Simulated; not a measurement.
We consider rock-salt EuTe, described by LDA (plane waves, PAW).

Run with plane-wave cutoff 520 eV, 14×14×14 k mesh, Fermi–Dirac smearing 0.05 eV, spin-polarised with parallel moments, scalar-relativistic PAW data made under PBE.

Energies at three volumes about the minimum:

```
V (Å³/atom)  E − E_lowest (meV/atom)
-----------  -----------------------
30.635                          1.77
31.260                          0.00
31.885                          1.65
```

Fit a parabola by hand: where is the minimum, and what is the bulk modulus?

Slopes: (0.00 − 1.77)/(31.260 − 30.635) = -2.832 and (1.65 − 0.00)/(31.885 − 31.260) = 2.640 meV/Å³. Curvature E″ = 2 × (2.640 − (-2.832))/(31.885 − 30.635) = 8.755 meV/Å⁶. From the middle of the first interval, the slope vanishes at V0 = 30.9475 − (-2.832)/8.755 = 31.271 Å³/atom. B = V0 E″ = 31.271 × 8.755 meV/Å³ × 0.1602 GPa per meV/Å³ = 43.9 GPa. The full Birch–Murnaghan fit to all volumes gives V0 = 31.260 Å³/atom and B0 = 43.7 GPa.

Measured, for comparison: equilibrium volume per atom 35.90 Å³/atom (temperature not stated, no zero-point or thermal correction; as tabulated in Söllinger et al. (2010), arXiv:0907.3836). Computed less measured: equilibrium volume per atom -12.9 %. For the largest miss, another phase or state or a fault of the measured value is possible beside the level's own.

Note: the parallel order was assumed, whereas real EuTe is an antiferromagnet at low temperature; the 4f shell is treated without U or exact exchange, so its levels and filling can be wrong, and this run gives a metal where real EuTe is a semiconductor.
